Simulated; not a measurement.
La2O3 (La2O3 or Ni2Al3 type): measured values beside static-lattice DFT from the program (plane waves, PAW), each functional on its own relaxed cell.

Basis and source of the measured values:
- a, B₀: room temperature; 300 K; as given in Juan A. Santana, Jaron T. Krogel, Paul R. C. Kent et al., The Journal of Chemical Physics (2016), arXiv:1608.06321
- c: temperature not stated; as given in arXiv:1107.4261
- gap: optical gap; temperature not stated; phase assumed; as given in arXiv:1208.0503
- ΔH_f: room temperature; 298 K; as given in Yubo Zhang, Daniil A. Kitchaev, Julia Yang et al., npj Computational Materials (2018), doi:10.1038/s41524-018-0065-z

| quantity | measured | LDA | PBE | r²SCAN |
|---|---|---|---|---|
| a (Å) | 3.934 | 3.883 | 3.941 | 3.935 |
| c (Å) | 6.130 | 5.951 | 6.188 | 6.125 |
| B₀ (GPa) | 113 | 124 | 108 | 116 |
| gap (eV) | 5.50 | 3.73 | 3.83 | 4.23 |
| ΔH_f (eV/atom) | -3.72 | -3.54 | -3.38 | -3.65 |
| gap with spin–orbit coupling (eV) | 5.50 | – | 3.82 | 4.21 |

Where the basis is not the static lattice, differences also hold thermal and zero-point effects, which the calculations leave out.

All cells were relaxed under the symmetry of their starts (and spin orders); stability against distortions was not tested throughout. Scalar-relativistic: spin–orbit coupling is off unless named, which matters more the heavier the elements.

Potentials: the earlier of the program's two PAW sets. The files were generated under PBE; for other functionals the program regenerates the frozen cores, and for LDA and PBEsol the local potential too.

The program is a plane-wave DFT code.

Formation energies count from the lowest solids of the elements computed at the same level, not from gases.
